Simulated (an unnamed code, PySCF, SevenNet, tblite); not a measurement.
**Ladder of methods for the lattice constant a of rock-salt MgSe**

Reference value: 5.46 Å (measured, room temperature, no zero-point or thermal correction; as tabulated in Lucero et al. (2012), arXiv:1111.4515).

| level (code) | value (Å) |
|---|---|
| IPEA1-xTB (tblite) | 5.461 |
| SevenNet-l3i5 | 5.508 |
| LDA (unnamed code) | 5.391 |
| PBE (unnamed code) | 5.508 |
| PBEsol (unnamed code) | ? |
| RPBE (unnamed code) | 5.563 |
| PBEsol-D3(BJ) (unnamed code) | ? |
| r²SCAN+rVV10 (unnamed code) | 5.454 |
| PBE0 (unnamed code) | ? |
| PBE0-D3(BJ) (unnamed code) | 5.381 |
| Hartree–Fock (unnamed code) | ? |
| MP2 (PySCF) | 5.426 ± 0.02 |

### Question
Complete the blanks.

### Answer

- PBEsol (unnamed code), value (Å): 5.450
- PBEsol-D3(BJ) (unnamed code), value (Å): 5.375
- PBE0 (unnamed code), value (Å): 5.466
- Hartree–Fock (unnamed code), value (Å): 5.572

Differences against the reference: IPEA1-xTB +0.02 %, SevenNet-l3i5 +0.88 %, LDA -1.26 %, PBE +0.88 %, PBEsol -0.18 %, RPBE +1.89 %, PBEsol-D3(BJ) -1.56 %, r²SCAN+rVV10 -0.11 %, PBE0 +0.11 %, PBE0-D3(BJ) -1.45 %, Hartree–Fock +2.05 %, MP2 -0.62 %.

Leaving aside IPEA1-xTB (doubt noted below): The reference is not for a static lattice or low temperature, so close values are not ranked against it. Off by more than 1.25 %, or 1.75 % on the side where a correction would as a rule narrow the miss (bounds picked here): Hartree–Fock (+2.05 %), RPBE (+1.89 %).

The measured value isn't corrected to a static lattice, so vibrations enter the comparison. A static lattice is as a rule a little smaller than the measured one.  A ± on a computed value is a rough bar: the spread of its extrapolation, a floor set from checks against published values, or a statistical error. IPEA1-xTB: this parameter set was refitted to ionisation energies, not structures. IPEA1-xTB: the run uses a supercell at the zone centre in place of a k mesh. Cutoffs and k meshes differ between the levels. The unnamed code's density-functional and Hartree–Fock values are scalar-relativistic unless marked +SOC, with PAW data made under PBE.

Machine-learned potentials (SevenNet-l3i5) are trained on DFT data: a solid inside that data is no test of them.

Differences are worked out from the printed values.
